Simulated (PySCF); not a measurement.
**H2O2 (hydrogen peroxide): levels of theory compared**

Aim: a comparison of 6 runs (BCCD(T)/STO-3G, CCSDT(Q)/STO-3G, CCSDT/STO-3G, QCISD(T)/STO-3G, CISD/STO-3G, CCSD(T)/STO-3G) of H2O2 (hydrogen peroxide). The job is set up through a Python script.

The results are computed with PySCF 2.14.0.

9 further runs of the same task are left out: 9 set aside as unsound or not needed.

**What is known from experiment.**

Hydrogen peroxide is a twisted chain in which a single O–O bond joins two hydroxyl groups turned out of a common plane. In the gas the O–O bond is 1.4518 ± 0.0006 Å long and the O–H bond 0.962 ± 0.001 Å, with an H–O–O angle of 100.0 ± 0.1° and a dihedral angle of 113.7 ± 0.2° [2]. These are equilibrium parameters, fitted to the rotational constants of HOOH, HOOD and DOOD after coupled-cluster corrections for vibration [2]. They can be compared directly with a computed minimum, though they are not wholly independent of theory.

The measured rotational constants describe the vibrating molecule. For the ground state of HOOH, A, B and C are 301730.35, 26168.41 and 25158.11 MHz, and for DOOD 165084.51, 23328.73 and 22018.50 MHz, all quoted from earlier work [2]. Vibrational averaging places them below the constants of the static equilibrium structure, so a calculation at the minimum should give larger ones.

The two hydroxyl groups can also tunnel through the trans barrier between mirror-image forms, which splits the ground state. In HOOD, studied by submillimetre and far-infrared spectroscopy in a flowing gas of mixed isotopologues at room temperature, the splitting is 173461.54 ± 0.02 MHz [2], or roughly 6 cm⁻¹. The fit includes interaction between the two sublevels and gives each its own constants: A, B and C are 212836.71, 24848.38 and 23397.99 MHz in the lower, and 212665.34, 24812.97 and 23447.92 MHz in the upper, with fit uncertainties below 0.1 MHz [2]. A static calculation has no such splitting; it appears only when the torsional motion is solved on the potential. It also depends strongly on isotope, and in HOOH is roughly twice as large.

The infrared bands belong to H₂O₂ in ices and are doubtful as frequencies of the free molecule. After electron-irradiated water ice had been warmed to 170 K and most of the water had sublimed, the residue showed the asymmetric bend at 1389 cm⁻¹, the symmetric bend at 1454 cm⁻¹ and their combination at 2848 cm⁻¹ [3]. In the crystalline water ice at 12 K the combination band lay at 2851 ± 2 cm⁻¹ and was about 45 cm⁻¹ wide [3]. Hydrogen bonding stiffens the bends, the asymmetric one most, and so puts them well above their gas-phase positions. H₂¹⁸O₂, formed at 10 K in an ice grown from acetylene, ¹⁸O₂ and hydrogen atoms, absorbed at 832 and 1384 cm⁻¹ in reflection–absorption spectra [1]; the lower band is probably the O–O stretch.

Sources

[1] "Formation of complex molecules in translucent clouds: Acetaldehyde, vinyl alcohol, ketene, and ethanol via nonenergetic processing of C2H2 ice" (2020, arXiv:2002.06971)
[2] "Accidental Interaction in the Torsional Spectrum of Singly Deuterated Hydrogen Peroxide HOOD" (2021, arXiv:2105.09186)
[3] "Formation of Hydrogen, Oxygen, and Hydrogen Peroxide in Electron Irradiated Crystalline Water Ice" (2005, arXiv:astro-ph/0511548)

The runs below aren't set against these values.

### Step 1. The system as given

H2O2: 4 atoms, total charge 0, spin state singlet. As SMILES, `OO`. The O1–H3 distance was set to 1.448 Å, away from the relaxed value. At this shape a bond of the SMILES string is far longer than usual.

Bond lengths: O1–O2 1.426 Å, O2–H4 0.965 Å. Angles: O1–O2–H4 101.1°. A long bond or contact: O1–H3 1.448 Å.

### Step 2. A single-point energy at BCCD(T)/STO-3G (run 1)

Input file job.py:

```python
from pyscf import gto, scf, cc
from pyscf.cc.bccd import bccd_kernel_

mol = gto.Mole()
mol.atom = '''
O     -1.556046    -0.591732    -0.354919
O     -0.544853     1.882865    -0.021760
H      0.352245    -2.110824     0.883258
H     -0.159727     2.339044    -1.744812
'''
mol.basis = 'sto-3g'
mol.max_memory = 1860
mol.charge = 0
mol.verbose = 4
mol.unit = 'bohr'
mol.build()

mf = scf.RHF(mol)
mf.conv_tol = 1e-10
mf.kernel()
if not mf.converged:
    mf = mf.newton().run(mf.mo_coeff, mf.mo_occ)

mycc = cc.CCSD(mf, frozen=2).run()
mycc = bccd_kernel_(mycc, diis=True)
e_t = mycc.ccsd_t()
energy = mycc.e_tot + e_t
print('Final energy', energy)
```

Command:

```console
$ OMP_NUM_THREADS=1 python job.py
```

Log:

```text
PySCF version 2.14.0

[... 60 lines left out ...]
converged SCF energy = -148.657072414711
[... 12 lines left out ...]
Init t2, MP2 energy = -148.765874670475  E_corr(MP2) -0.108802255764087
[... 15 lines left out ...]
CCSD converged
[... 28 lines left out ...]
CCSD converged
[... 25 lines left out ...]
CCSD converged
[... 22 lines left out ...]
CCSD converged
[... 3 lines left out ...]
******** <class 'pyscf.cc.ccsd.CCSD'> ********
CC2 = 0
CCSD nocc = 7, nmo = 10
frozen orbitals 2
max_cycle = 50
direct = 0
conv_tol = 1e-07
conv_tol_normt = 1e-05
diis_space = 6
diis_start_cycle = 0
diis_start_energy_diff = 1e+09
Init E_corr(CCSD) = -0.158978784893026
cycle = 1  E_corr(CCSD) = -0.158979484772349  dE = -6.99879322e-07  norm(t1,t2) = 8.83916e-05
cycle = 2  E_corr(CCSD) = -0.158979130533441  dE = 3.54238908e-07  norm(t1,t2) = 8.83917e-06
cycle = 3  E_corr(CCSD) = -0.158979228142272  dE = -9.7608831e-08  norm(t1,t2) = 4.53872e-06
CCSD converged
E(CCSD) = -148.8134631565797  E_corr = -0.1589792281422716
BCC iter:    3  E:    -148.813463156580  dE:    1.999e-07  |t1|:    5.400e-06
CCSD(T) correction = -0.00158266230678955
Final energy -148.8150458188865
```

Run time: 1 s. Hardware: 1 thread of Arm Neoverse V1, shared host; peak memory 0.1 GiB.

### Step 3. The energy at CCSDT(Q)/STO-3G (run 2)

Input file calc.py:

```python
from pyscf import gto, scf, cc

molecule = gto.M(
    atom='''
O     -1.556046    -0.591732    -0.354919
O     -0.544853     1.882865    -0.021760
H      0.352245    -2.110824     0.883258
H     -0.159727     2.339044    -1.744812
''',
    spin=0,
    verbose=3,
    basis='sto-3g',
    unit='bohr',
    max_memory=1860,
)

mf = scf.RHF(molecule)
mf.conv_tol = 1e-10
mf.kernel()
if not mf.converged:
    mf = mf.newton().run(mf.mo_coeff, mf.mo_occ)

mycc = cc.CCSDT(mf, frozen=2)
mycc.kernel()
e_bracket, e_q = mycc.ccsdt_q()
e_final = mycc.e_tot + e_q
print('E = %.10f Eh' % e_final)
```

Command:

```console
$ OMP_NUM_THREADS=1 python calc.py
```

Log:

```text
converged SCF energy = -148.657072414711
_make_eris_incore_RCCSDT

WARN: A large `blksize` is being used, which may cause large memory consumption
      for storing contraction intermediates. If memory is sufficient, consider using
      `pyscf.cc.rccsdt_highm.RCCSDT` instead.

RCCSDT converged
E(RCCSDT) = -148.8155224266803   E_corr = -0.1584500119693294
E_corr(same-spin) = -0.0067380560042529
E_corr(oppo-spin) = -0.151711955965077
_make_eris_incore_RCCSDT
E = -148.8158407029 Eh
```

Wall time 1.5 s (1 thread of Arm Neoverse V1, shared host); peak memory 0.1 GiB.

Runs 3 to 5 aren't shown in full; the table further down has their settings and results.

### Step 4. A single-point energy at CCSD(T)/STO-3G (run 6)

Input file calc.py:

```python
from pyscf import gto, scf, cc

mol = gto.M(
    atom='O -0.823424 -0.313131 -0.187815; O -0.288324 0.996369 -0.011515; H 0.186400 -1.117000 0.467400; H -0.084524 1.237769 -0.923315',
    verbose=3,
    basis='sto-3g',
    max_memory=1860,
)

myscf = scf.RHF(mol)
myscf.conv_tol = 1e-10
myscf.kernel()
if not myscf.converged:
    myscf = myscf.newton().run(myscf.mo_coeff, myscf.mo_occ)

mycc = cc.CCSD(myscf, frozen=2)
mycc.kernel()
e_t = mycc.ccsd_t()
e_tot = mycc.e_tot + e_t
print('Final energy', e_tot)
```

Command:

```console
$ OMP_NUM_THREADS=1 python calc.py
```

Log:

```text
converged SCF energy = -148.657072486028
E(CCSD) = -148.8136796167676  E_corr = -0.1566071307397555
CCSD(T) correction = -0.00145039998168684
Final energy -148.81513001674924
```

Run time: 0.74 s. Hardware: 1 thread of Arm Neoverse V1, shared host; peak memory 0.1 GiB.

### Step 5. Overview of the runs

```
run            level  energy (Eh)  correlation energy (mEh)  wall time
  1   BCCD(T)/STO-3G  -148.815046                    -158.0        1 s
  2  CCSDT(Q)/STO-3G  -148.815841                    -158.8      1.5 s
  3     CCSDT/STO-3G  -148.815522                    -158.4     0.97 s
  4  QCISD(T)/STO-3G  -148.815272                    -158.2     0.86 s
  5      CISD/STO-3G  -148.803672                    -146.6     0.68 s
  6   CCSD(T)/STO-3G  -148.815130                    -158.1     0.74 s
```

### Step 6. Summary of results

| quantity | value |
| --- | --- |
| run 6: total energy | -148.81513 Eh |
| run 6: dipole moment (Hartree–Fock density) | 1.39 D |
| run 6: HOMO energy (Hartree–Fock orbitals) | -9.30 eV |
| run 6: LUMO energy (Hartree–Fock orbitals) | 7.58 eV |
| run 6: HOMO–LUMO gap (Hartree–Fock orbitals) | 16.88 eV |
| run 6: correlation energy (2 core orbitals frozen) | -158.1 mEh |
| run 6: (T) correction | -1.45 mEh |
| run 6: T1 diagnostic | 0.015 |

In words: In runs 1, 2, 3, 4, 5, 6 the basis is minimal, so the values are rough. All runs together took 5.8 s, the longest 1.5 s.
